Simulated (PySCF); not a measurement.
**Working out the ionisation energy of Li**

Li [He] 2s1 (2S) → Li⁺ 1s2 (1S). Computed with PySCF 2.14 in dyall-acv3z (15s9p3d, 57 functions), with scalar relativity by spin-free X2C-1e. Frozen: nothing; the 5 highest virtual orbitals dropped. Energies in hartree (1 hartree = 27.21139 eV):

| part | Li (lower) | Li⁺ (upper) |
| --- | --- | --- |
| UHF | -7.433422 | -7.237072 |
| CCSD correlation | -0.042851 | -0.041256 |
| (T) | -0.000029 | 0.000000 |

Q: What does Hartree-Fock give?

A: (-7.237072) − (-7.433422) = 0.196350 hartree = 5.343 eV.

Q: What do CCSD and CCSD(T) give?

A: The CCSD correlation energies differ by 0.001595 hartree = 0.043 eV and the triples by 0.000029 hartree = 0.001 eV, so CCSD gives 5.386 eV and CCSD(T) 5.387 eV.

Measured between the centres of the two terms (NIST): 5.392 eV, so CCSD(T) (valence and next inner shell) is off by -0.005 eV.

What remains against the reference includes basis incompleteness and higher excitations.
